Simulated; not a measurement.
With PBE+D3(BJ) (plane waves, PAW), Cr in the bcc (W type) structure (Im-3m) relaxes to a = 2.832 Å.

Electronic character: metallic (no gap). The magnetic state found is antiferromagnetic.

Measured, for comparison: a (Å) 2.877 [static lattice; 0 K; as given in H. Levämäki, M. P. J. Punkkinen, K. Kokko et al., Physical Review B (2014), arXiv:1402.3671] against 2.832. The calculation is for a static lattice.

The cell was relaxed with PBE+D3(BJ) under the symmetry of its start, as lowered by the spin order. Magnetic state: antiferromagnetic, chosen from 4 collinear starts compared on coarse meshes (ties went to the first, and starts can fall back to one state), not a proven ground state. Textbook magnetic order: a spin-density-wave antiferromagnet. The pairwise dispersion correction was not fitted to metals.

Potentials: the earlier of the program's two PAW sets.
